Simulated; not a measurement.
With plane-wave PAW r²SCAN, MgSe in the rock salt structure (Fm-3m) relaxes to a = 5.472 Å. Mg has 6 nearest neighbours from 2.74 Å (octahedral); Se has 6 nearest neighbours from 2.74 Å (octahedral). Its formation energy from the elements is -1.46 eV/atom, with no fitted shifts.

The Kohn–Sham gap is 2.48 eV (indirect). The valence maximum lies at Γ and the conduction minimum at X (3 equivalent valleys). The electron mass is 0.25, 0.25, 0.48 mₑ (principal values).

An equation-of-state fit gives a bulk modulus of 66.2 GPa.

Measured, for comparison: a (Å) 5.460 [room temperature; as given in M J Lucero, T M Henderson, G E Scuseria, Journal of Physics Condensed Matter (2012), arXiv:1111.4515] against 5.472; ΔH_f (eV/atom) -1.52 [room temperature; 298 K; as given in Yubo Zhang, Daniil A. Kitchaev, Julia Yang et al., npj Computational Materials (2018), doi:10.1038/s41524-018-0065-z] against -1.46. The calculation is for a static lattice.

Symmetry was held in the r²SCAN relaxation. The volume moved by -30 % from the start of the relaxation. The references are the lowest solids computed at this level, not always the standard phases. Spin–orbit coupling is left out wherever it is not named.

Potentials: the later of the program's two PAW sets.
